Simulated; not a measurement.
In the unnamed program at the LDA level (PAW), YN in the rock salt structure (Fm-3m) relaxes to a = 4.820 Å. Y has 6 nearest neighbours from 2.41 Å (octahedral); N has 6 nearest neighbours from 2.41 Å (octahedral). Against the elements it lies at -2.02 eV/atom, with no fitted shifts.

Electronic character: no gap, with almost no states at the Fermi level (zero-gap or semimetallic).

An equation-of-state fit gives a bulk modulus of 182 GPa.

Measured, for comparison: a (Å) 4.877 [temperature not stated; as given in G. Soto, M.G. Moreno-Armenta, A. Reyes-Serrato, Computational Materials Science (2007), arXiv:cond-mat/0703568] against 4.820; ΔH_f (eV/atom) -1.55 [room temperature; 298 K; as given in Rico Friedrich, Stefano Curtarolo, The Journal of Chemical Physics (2024), arXiv:2310.18187] against -2.02. The calculation is for a static lattice.

The cell was relaxed with LDA under the symmetry of its start. The run is not spin-polarised. The references are the lowest solids computed at this level, not always the standard phases (solids in place of the gases). Scalar-relativistic: spin–orbit coupling is off unless named, which matters more the heavier the elements.

Potentials: the earlier of the program's two PAW sets. The files were generated under PBE; for other functionals the program regenerates the frozen cores, and for LDA and PBEsol the local potential too.
